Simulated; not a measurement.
We consider rock-salt SrSe, described by PBE0-D3(BJ) (PAW).

Run with plane-wave cutoff 460 eV, 8×8×8 k mesh, Fermi–Dirac smearing 0.01 eV, scalar-relativistic PAW data made under PBE.

Energies at three volumes about the minimum:

```
V (Å³/atom)  E − E_lowest (meV/atom)
-----------  -----------------------
28.715                          3.15
29.451                          0.00
29.882                          0.80
```

Problem. Fit a parabola by hand: where is the minimum, what lattice constant follows, and what is the bulk modulus?

Solution. Slopes: (0.00 − 3.15)/(29.451 − 28.715) = -4.280 and (0.80 − 0.00)/(29.882 − 29.451) = 1.856 meV/Å³. Curvature E″ = 2 × (1.856 − (-4.280))/(29.882 − 28.715) = 10.516 meV/Å⁶. From the middle of the first interval, the slope vanishes at V0 = 29.0830 − (-4.280)/10.516 = 29.490 Å³/atom. B = V0 E″ = 29.490 × 10.516 meV/Å³ × 0.1602 GPa per meV/Å³ = 49.7 GPa. With 8 atoms in the cube, a = (8 × 29.490)^(1/3) = 6.179 Å. The full Birch–Murnaghan fit to all volumes gives V0 = 29.480 Å³/atom and B0 = 48.5 GPa.

Measured, for comparison: lattice constant a 6.234 Å (room temperature, not corrected to a static lattice; as tabulated in Lucero et al. (2012), arXiv:1111.4515).
